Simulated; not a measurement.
**H2ClO (doublet): from Hartree-Fock to the top rungs at distance O1–H3 along a hydrogen transfer = 0.892 Å, cc-pVDZ**

How much of the correlation energy of H2ClO (doublet) does each wave-function method recover here?

Method: cc-pVDZ, core rule «outside noble gas», up to 6 orbitals frozen; program: unnamed code, Gaussian basis.

The runs, in order: UHF; CCSD(T) on ROHF; CCSD(T) on UHF; BCCD(T) on ROHF; CISD; CCSDT(Q) on ROHF; CCSDT(Q) on UHF; CASSCF and MRCISD+Q, 3 electrons in 3 orbitals; CASSCF and NEVPT2, 3 electrons in 3 orbitals; CASSCF and MRCISD+Q, 15 electrons in 10 orbitals; CASSCF and MRCISD+Q(relaxed), 15 electrons in 10 orbitals; CASSCF and NEVPT2, 15 electrons in 10 orbitals.

11 further runs of the same task are left out: 3 for a known fault of the program, 1 for a mislabelled method, 7 that didn't finish.

## 1. The system

The geometry derives from fragments relaxed apart (PBE0/def2-TZVP) and kept rigid, so it is no stationary point. A hydrogen atom is moved between rigid fragments.

4 atoms, charge 0, spin multiplicity 2.

Atoms are counted from 1 here; the program's logs count them from 0.

Bond lengths: O1–H2 0.960 Å, O1–H3 0.892 Å. Angles: H2–O1–H3 105.1°.

Coordinates:

```xyz
4

O    -0.8934   -0.2316    0.0000
H    -1.1427    0.6949    0.0000
H    -0.0014   -0.2316    0.0000
Cl    2.0376   -0.2316    0.0000
```

In the tables R marks a restricted open-shell determinant and U an unrestricted one; 'pair' is the active space of 3 electrons in 3 orbitals; 'valence' is the active space of 15 electrons in 10 orbitals; energies count from the table's Hartree-Fock row.

## 2. UHF

in.yaml reads:

```yaml
crystal:
  periodic: [false, false, false]
  atoms:
    - {symbol: O, position_ang: [-0.893423, -0.231644, 0.000000]}
    - {symbol: H, position_ang: [-1.142732, 0.694932, 0.000000]}
    - {symbol: H, position_ang: [-0.001423, -0.231644, 0.000000]}
    - {symbol: Cl, position_ang: [2.037577, -0.231644, 0.000000]}
basis:
  gaussian: {orbitals: cc-pVDZ}
magnetization: {spin_polarized: true, initial_magnetization: 1}
hamiltonian: {xc: hf}
output: {orbitals: {seedname: orbitals}}
```

Started as:

```
$ dft run in.yaml --threads 1 --pin off --events-out ev --progress --plain --max-ram 2393MiB
```

The log of the run:

```text
Functional definition: HF
  name "HF"
  cite "Fock, Z. Phys. 61, 126 (1930) doi:10.1007/BF01340294"
  parent pbe
  exchange = exact_x
  correlation = 0
409 factors; integrals over basis functions are off by at most 1.6e-3 eV
mean field evaluation 1: about -14569.2080 eV, gradient 2.3e1 eV
mean field evaluation 2: about -14569.2304 eV, gradient 2.3e1 eV
mean field evaluation 4: about -14571.2645 eV, gradient 1.5e0 eV
mean field evaluation 8: about -14571.2884 eV, gradient 2.8e-4 eV
mean field evaluation 16: about -14564.3647 eV, gradient 3.0e1 eV
mean field evaluation 32: about -14571.2715 eV, gradient 3.3e-1 eV
mean field evaluation 64: about -14571.1864 eV, gradient 3.1e0 eV
mean field evaluation 96: about -14570.7415 eV, gradient 1.3e1 eV
mean field evaluation 128: about -14571.2717 eV, gradient 6.3e-1 eV
mean field evaluation 160: about -14571.2884 eV, gradient 3.1e-6 eV
mean field -14571.28837762 eV, -535.4849711034 hartree, gradient 9.8e-6 eV, S^2 0.755930; 4 other end points of the search recorded, 0 dependent functions left out
reference -14571.28837762 eV, -535.4849711034 hartree; 14, 13 occupied and 28, 29 virtual orbitals, 409 factors
Total energy: -14571.28837762 eV, -535.4849711034 hartree
```

It took 0.75 s on 1 thread of Arm Neoverse V2, shared host.

From the report: ⟨S²⟩ of the determinant 0.756 (pure doublet: 0.75).

## 3. CCSD(T) on ROHF

in.yaml: that of step 2 with these lines changed.

```diff
@@ -9,4 +9,3 @@
   gaussian: {orbitals: cc-pVDZ}
-magnetization: {spin_polarized: true, initial_magnetization: 1}
-hamiltonian: {xc: hf}
-output: {orbitals: {seedname: orbitals}}
+magnetization: {spin_polarized: false, initial_magnetization: 1}
+correlation: {method: ccsd_t, electrons: outside_noble_gas}
```

Launched as before.

The log of the run (excerpt; [...] marks lines left out):

```text
Functional definition: HF
  name "HF"
  cite "Fock, Z. Phys. 61, 126 (1930) doi:10.1007/BF01340294"
  parent pbe
[...]
409 factors; integrals over basis functions are off by at most 1.6e-3 eV
[...]
mean field -14571.17842122 eV, -535.4809302802 hartree, gradient 9.3e-6 eV, S^2 0.750000; 15 other end points of the search recorded, 0 dependent functions left out
[...]
determinant -14571.17842122 eV, -535.4809302802 hartree, with singles and doubles -14580.49581770 eV, -535.8233382853 hartree
determinant -14571.16318789 eV, -535.4803704656 hartree, with singles and doubles -14580.47630651 eV, -535.8226212624 hartree
determinant -14571.08669122 eV, -535.4775592652 hartree, with singles and doubles -14580.43253892 eV, -535.8210128330 hartree
determinant -14568.55388492 eV, -535.3844803502 hartree, with singles and doubles -14577.31725405 eV, -535.7065282258 hartree
determinant -14568.51615761 eV, -535.3830938971 hartree, with singles and doubles -14578.50935369 eV, -535.7503370797 hartree
determinant -14571.17842122 eV, -535.4809302802 hartree, with singles and doubles -14580.49603678 eV, -535.8233463366 hartree
determinant -14571.16318789 eV, -535.4803704656 hartree, with singles and doubles -14580.47629775 eV, -535.8226209404 hartree
determinant -14571.08669122 eV, -535.4775592652 hartree, with singles and doubles -14580.43248413 eV, -535.8210108197 hartree
6 core orbitals not correlated: weight in the atoms' cores, before any rotation towards them, 1.000 or more for the frozen orbitals, at most 0.000 for the correlated occupied ones
reference -14571.17842122 eV, -535.4809302802 hartree; 8, 7 occupied and 28, 29 virtual orbitals, 409 factors
second order -8.55501276 eV of doubles, -0.07613550 eV of singles
cycle   1  -9.31761522 eV  change    3.5e-7 eV  update   1.4e-6
perturbative correction -0.12283074 eV, -0.0045139464 hartree
Total energy: -14580.61886717 eV, -535.8278602702 hartree
```

It took 5.5 s on 1 thread of Arm Neoverse V2, shared host.

From the report: correlation -9.4404 eV; T1 0.010; largest double amplitude 0.05.

## 4. CCSD(T) on UHF

in.yaml: that of step 3 with these lines changed.

```diff
@@ -9,3 +9,3 @@
   gaussian: {orbitals: cc-pVDZ}
-magnetization: {spin_polarized: false, initial_magnetization: 1}
+magnetization: {spin_polarized: true, initial_magnetization: 1}
 correlation: {method: ccsd_t, electrons: outside_noble_gas}
```

Same command.

The log of the run (excerpt; [...] marks lines left out):

```text
Functional definition: HF
  name "HF"
  cite "Fock, Z. Phys. 61, 126 (1930) doi:10.1007/BF01340294"
  parent pbe
[...]
409 factors; integrals over basis functions are off by at most 1.6e-3 eV
[...]
mean field -14571.28837762 eV, -535.4849711034 hartree, gradient 2.2e-6 eV, S^2 0.755930; 15 other end points of the search recorded, 0 dependent functions left out
determinant -14571.28837762 eV, -535.4849711034 hartree, with singles and doubles -14580.49839988 eV, -535.8234331789 hartree
determinant -14571.27294399 eV, -535.4844039282 hartree, with singles and doubles -14580.47896107 eV, -535.8227188155 hartree
determinant -14571.19906234 eV, -535.4816888275 hartree, with singles and doubles -14580.43525425 eV, -535.8211126197 hartree
determinant -14568.68027635 eV, -535.3891251498 hartree, with singles and doubles -14577.32015123 eV, -535.7066346952 hartree
determinant -14568.67602569 eV, -535.3889689408 hartree, with singles and doubles -14577.31939864 eV, -535.7066070381 hartree
determinant -14571.28837762 eV, -535.4849711034 hartree, with singles and doubles -14580.49867965 eV, -535.8234434600 hartree
determinant -14571.27294399 eV, -535.4844039282 hartree, with singles and doubles -14580.47897542 eV, -535.8227193431 hartree
determinant -14571.19906234 eV, -535.4816888275 hartree, with singles and doubles -14580.43515356 eV, -535.8211089193 hartree
6 core orbitals not correlated: weight in the atoms' cores, before any rotation towards them, 1.000 or more for the frozen orbitals, at most 0.000 for the correlated occupied ones
reference -14571.28837762 eV, -535.4849711034 hartree; 8, 7 occupied and 28, 29 virtual orbitals, 409 factors
second order -8.50446017 eV of doubles, -0.00000000 eV of singles
cycle   1  -9.21030168 eV  change    3.5e-7 eV  update   1.6e-6
perturbative correction -0.12074059 eV, -0.0044371347 hartree
Total energy: -14580.61941988 eV, -535.8278805819 hartree
```

It took 6 s on 1 thread of Arm Neoverse V2, shared host.

From the report: ⟨S²⟩ of the determinant 0.756 (pure doublet: 0.75); correlation -9.3310 eV; T1 0.007; largest double amplitude 0.05.

## 5. BCCD(T) on ROHF

in.yaml: that of step 4 with these lines changed.

```diff
@@ -9,3 +9,3 @@
   gaussian: {orbitals: cc-pVDZ}
-magnetization: {spin_polarized: true, initial_magnetization: 1}
-correlation: {method: ccsd_t, electrons: outside_noble_gas}
+magnetization: {spin_polarized: false, initial_magnetization: 1}
+correlation: {method: bccd_t, electrons: outside_noble_gas}
```

Launched as before.

The log of the run (excerpt; [...] marks lines left out):

```text
Functional definition: HF
  name "HF"
  cite "Fock, Z. Phys. 61, 126 (1930) doi:10.1007/BF01340294"
  parent pbe
[...]
409 factors; integrals over basis functions are off by at most 1.6e-3 eV
[...]
mean field -14571.17842122 eV, -535.4809302802 hartree, gradient 9.3e-6 eV, S^2 0.750000; 15 other end points of the search recorded, 0 dependent functions left out
[...]
determinant -14571.17842122 eV, -535.4809302802 hartree, with singles and doubles -14580.49581770 eV, -535.8233382853 hartree
determinant -14571.16318789 eV, -535.4803704656 hartree, with singles and doubles -14580.47630651 eV, -535.8226212624 hartree
determinant -14571.08669122 eV, -535.4775592652 hartree, with singles and doubles -14580.43253892 eV, -535.8210128330 hartree
determinant -14568.55388492 eV, -535.3844803502 hartree, with singles and doubles -14577.31725405 eV, -535.7065282258 hartree
determinant -14568.51615761 eV, -535.3830938971 hartree, with singles and doubles -14578.50935369 eV, -535.7503370797 hartree
determinant -14571.17842122 eV, -535.4809302802 hartree, with singles and doubles -14580.49603678 eV, -535.8233463366 hartree
determinant -14571.16318789 eV, -535.4803704656 hartree, with singles and doubles -14580.47629775 eV, -535.8226209404 hartree
determinant -14571.08669122 eV, -535.4775592652 hartree, with singles and doubles -14580.43248413 eV, -535.8210108197 hartree
6 core orbitals not correlated: weight in the atoms' cores, before any rotation towards them, 1.000 or more for the frozen orbitals, at most 0.000 for the correlated occupied ones
reference -14571.17842122 eV, -535.4809302802 hartree; 8, 7 occupied and 28, 29 virtual orbitals, 409 factors
second order -8.55501276 eV of doubles, -0.07613550 eV of singles
cycle   1  -9.31501593 eV  change    2.6e-3 eV  update   2.1e-3
[...]
cycle   8  -9.31464862 eV  change    1.5e-7 eV  update   4.4e-6
perturbative correction -0.12600654 eV, -0.0046306549 hartree
Total energy: -14580.61907638 eV, -535.8278679583 hartree
```

Run time: 6 s. Hardware: 1 thread of Arm Neoverse V2, shared host.

From the report: correlation -9.4407 eV; largest double amplitude 0.05.

## 6. CISD

in.yaml: that of step 5 with these lines changed.

```diff
@@ -10,2 +10,2 @@
 magnetization: {spin_polarized: false, initial_magnetization: 1}
-correlation: {method: bccd_t, electrons: outside_noble_gas}
+correlation: {active_space: {ras: {orbitals: [7, 1, 28], electrons: 15, max_holes: 2, max_particles: 2}, fixed_orbitals: true}}
```

Launched as before.

The log of the run (excerpt; [...] marks lines left out):

```text
Functional definition: HF
  name "HF"
  cite "Fock, Z. Phys. 61, 126 (1930) doi:10.1007/BF01340294"
  parent pbe
[...]
409 factors; integrals over basis functions are off by at most 1.6e-3 eV
[...]
mean field -14571.17842122 eV, -535.4809302802 hartree, gradient 9.3e-6 eV, S^2 0.750000; 10 other end points of the search recorded, 0 dependent functions left out
reference -14571.17842122 eV, -535.4809302802 hartree; 14, 13 occupied and 28, 29 virtual orbitals, 409 factors
state -14579.78639704 eV, -535.7972675570 hartree
Total energy: -14579.78639704 eV, -535.7972675570 hartree
```

Wall time 4.8 s (1 thread of Arm Neoverse V2, shared host).

From the report: 53,066 determinants.

## 7. CCSDT(Q) on ROHF

in.yaml: that of step 6 with these lines changed.

```diff
@@ -10,2 +10,2 @@
 magnetization: {spin_polarized: false, initial_magnetization: 1}
-correlation: {active_space: {ras: {orbitals: [7, 1, 28], electrons: 15, max_holes: 2, max_particles: 2}, fixed_orbitals: true}}
+correlation: {method: ccsdt_q, electrons: outside_noble_gas}
```

Launched as before.

The log of the run (excerpt; [...] marks lines left out):

```text
Functional definition: HF
  name "HF"
  cite "Fock, Z. Phys. 61, 126 (1930) doi:10.1007/BF01340294"
  parent pbe
[...]
736 factors; integrals over basis functions are off by at most 2.1e-7 eV
[...]
mean field -14571.17846812 eV, -535.4809320039 hartree, gradient 8.2e-6 eV, S^2 0.750000; 16 other end points of the search recorded, 0 dependent functions left out
[...]
determinant -14571.17846812 eV, -535.4809320039 hartree, with singles and doubles -14580.49588850 eV, -535.8233408874 hartree
determinant -14571.16323527 eV, -535.4803722069 hartree, with singles and doubles -14580.47637801 eV, -535.8226238901 hartree
determinant -14571.08674798 eV, -535.4775613511 hartree, with singles and doubles -14580.43262303 eV, -535.8210159241 hartree
determinant -14568.55392618 eV, -535.3844818667 hartree, with singles and doubles -14577.31733507 eV, -535.7065312032 hartree
[...]
determinant -14571.17846812 eV, -535.4809320039 hartree, with singles and doubles -14580.49610775 eV, -535.8233489447 hartree
determinant -14571.16323527 eV, -535.4803722069 hartree, with singles and doubles -14580.47636954 eV, -535.8226235789 hartree
determinant -14571.08674798 eV, -535.4775613511 hartree, with singles and doubles -14580.43256610 eV, -535.8210138321 hartree
[...]
6 core orbitals not correlated: weight in the atoms' cores, before any rotation towards them, 1.000 or more for the frozen orbitals, at most 0.000 for the correlated occupied ones
reference -14571.17846812 eV, -535.4809320039 hartree; 8, 7 occupied and 28, 29 virtual orbitals, 736 factors
second order -8.55505721 eV of doubles, -0.07613552 eV of singles
cycle   1  -9.12663037 eV  change   -4.9e-1 eV  update   5.1e-2
[...]
cycle  16  -9.45084314 eV  change    4.3e-7 eV  update   1.0e-6
perturbative correction -0.01655999 eV, -0.0006085684 hartree
Total energy: -14580.64587125 eV, -535.8288526516 hartree
```

It took 39 s on 1 thread of Arm Neoverse V2, shared host; peak memory 0.75 GiB.

From the report: correlation -9.4674 eV; T1 0.010; largest double amplitude 0.05.

## 8. CCSDT(Q) on UHF

in.yaml: that of step 7 with these lines changed.

```diff
@@ -9,3 +9,3 @@
   gaussian: {orbitals: cc-pVDZ}
-magnetization: {spin_polarized: false, initial_magnetization: 1}
+magnetization: {spin_polarized: true, initial_magnetization: 1}
 correlation: {method: ccsdt_q, electrons: outside_noble_gas}
```

Launched as before.

The log of the run (excerpt; [...] marks lines left out):

```text
Functional definition: HF
  name "HF"
  cite "Fock, Z. Phys. 61, 126 (1930) doi:10.1007/BF01340294"
  parent pbe
[...]
736 factors; integrals over basis functions are off by at most 2.1e-7 eV
[...]
mean field -14571.28842461 eV, -535.4849728305 hartree, gradient 2.1e-6 eV, S^2 0.755930; 15 other end points of the search recorded, 0 dependent functions left out
determinant -14571.28842461 eV, -535.4849728305 hartree, with singles and doubles -14580.49847094 eV, -535.8234357901 hartree
determinant -14571.27299142 eV, -535.4844056712 hartree, with singles and doubles -14580.47903258 eV, -535.8227214437 hartree
determinant -14571.19911915 eV, -535.4816909154 hartree, with singles and doubles -14580.43533887 eV, -535.8211157293 hartree
determinant -14568.68031742 eV, -535.3891266591 hartree, with singles and doubles -14577.32023242 eV, -535.7066376788 hartree
determinant -14568.67606680 eV, -535.3889704516 hartree, with singles and doubles -14577.31948017 eV, -535.7066100342 hartree
determinant -14571.28842461 eV, -535.4849728305 hartree, with singles and doubles -14580.49875075 eV, -535.8234460729 hartree
determinant -14571.27299142 eV, -535.4844056712 hartree, with singles and doubles -14580.47904732 eV, -535.8227219852 hartree
determinant -14571.19911915 eV, -535.4816909154 hartree, with singles and doubles -14580.43523817 eV, -535.8211120289 hartree
6 core orbitals not correlated: weight in the atoms' cores, before any rotation towards them, 1.000 or more for the frozen orbitals, at most 0.000 for the correlated occupied ones
reference -14571.28842461 eV, -535.4849728305 hartree; 8, 7 occupied and 28, 29 virtual orbitals, 736 factors
second order -8.50450446 eV of doubles, -0.00000000 eV of singles
cycle   1  -9.00796465 eV  change   -5.0e-1 eV  update   5.2e-2
[...]
cycle  16  -9.34121974 eV  change    3.9e-7 eV  update   1.1e-6
perturbative correction -0.01659020 eV, -0.0006096785 hartree
Total energy: -14580.64623455 eV, -535.8288660026 hartree
```

Wall time 33 s (1 thread of Arm Neoverse V2, shared host); peak memory 0.54 GiB.

From the report: ⟨S²⟩ of the determinant 0.756 (pure doublet: 0.75); correlation -9.3578 eV; T1 0.008; largest double amplitude 0.05.

## 9. CASSCF and MRCISD+Q, 3 electrons in 3 orbitals

in.yaml: that of step 8 with these lines changed.

```diff
@@ -9,3 +9,3 @@
   gaussian: {orbitals: cc-pVDZ}
-magnetization: {spin_polarized: true, initial_magnetization: 1}
-correlation: {method: ccsdt_q, electrons: outside_noble_gas}
+magnetization: {spin_polarized: false, initial_magnetization: 1}
+correlation: {method: fic_mrcisd_q, electrons: outside_noble_gas, active_space: {window: {electrons: 3, orbitals: 3}}}
```

Same command.

The log of the run (excerpt; [...] marks lines left out):

```text
Functional definition: HF
  name "HF"
  cite "Fock, Z. Phys. 61, 126 (1930) doi:10.1007/BF01340294"
  parent pbe
[...]
409 factors; integrals over basis functions are off by at most 1.6e-3 eV
[...]
mean field -14571.17842122 eV, -535.4809302802 hartree, gradient 9.3e-6 eV, S^2 0.750000; 10 other end points of the search recorded, 0 dependent functions left out
reference -14571.17842122 eV, -535.4809302802 hartree; 14, 13 occupied and 28, 29 virtual orbitals, 409 factors
state -14571.74672934 eV, -535.5018152184 hartree
contracted CI cycle   1: correlation 0.00000000 eV, 0.0000000000 hartree, residual 2.99e1 eV
contracted CI cycle   2: correlation -7.95315730 eV, -0.2922731399 hartree, residual 4.30e0 eV
contracted CI cycle   3: correlation -8.12286713 eV, -0.2985098612 hartree, residual 9.68e-1 eV
contracted CI cycle   4: correlation -8.13326714 eV, -0.2988920546 hartree, residual 2.08e-1 eV
contracted CI cycle   5: correlation -8.13378665 eV, -0.2989111460 hartree, residual 7.14e-2 eV
contracted CI cycle   6: correlation -8.13385998 eV, -0.2989138410 hartree, residual 2.78e-2 eV
contracted CI cycle   7: correlation -8.13387265 eV, -0.2989143065 hartree, residual 1.14e-2 eV
contracted CI cycle   8: correlation -8.13387436 eV, -0.2989143693 hartree, residual 3.87e-3 eV
contracted CI cycle   9: correlation -8.13387459 eV, -0.2989143779 hartree, residual 1.61e-3 eV
contracted CI cycle  10: correlation -8.13387463 eV, -0.2989143792 hartree, residual 6.24e-4 eV
state -14571.74672934 eV, -535.5018152184 hartree; corrected -14580.58439051 eV, -535.8265932763 hartree
Total energy: -14580.58439051 eV, -535.8265932763 hartree
```

Wall time 2.1 s (1 thread of Arm Neoverse V2, shared host).

From the report: 5 determinants; active occupations 1.98, 1.00, 0.02.

## 10. CASSCF and NEVPT2, 3 electrons in 3 orbitals

in.yaml: that of step 9 with these lines changed.

```diff
@@ -10,2 +10,2 @@
 magnetization: {spin_polarized: false, initial_magnetization: 1}
-correlation: {method: fic_mrcisd_q, electrons: outside_noble_gas, active_space: {window: {electrons: 3, orbitals: 3}}}
+correlation: {method: sc_nevpt2, electrons: outside_noble_gas, active_space: {window: {electrons: 3, orbitals: 3}}}
```

Launched as before.

The log of the run (excerpt; [...] marks lines left out):

```text
Functional definition: HF
  name "HF"
  cite "Fock, Z. Phys. 61, 126 (1930) doi:10.1007/BF01340294"
  parent pbe
[...]
409 factors; integrals over basis functions are off by at most 1.6e-3 eV
[...]
mean field -14571.17842122 eV, -535.4809302802 hartree, gradient 9.3e-6 eV, S^2 0.750000; 10 other end points of the search recorded, 0 dependent functions left out
reference -14571.17842122 eV, -535.4809302802 hartree; 14, 13 occupied and 28, 29 virtual orbitals, 409 factors
state -14571.74672934 eV, -535.5018152184 hartree
state -14571.74672934 eV, -535.5018152184 hartree; corrected -14579.84459342 eV, -535.7994062347 hartree
Total energy: -14579.84459342 eV, -535.7994062347 hartree
```

Run time: 1.8 s. Hardware: 1 thread of Arm Neoverse V2, shared host.

From the report: 5 determinants; active occupations 1.98, 1.00, 0.02.

(Continued in part 2 of 2.)
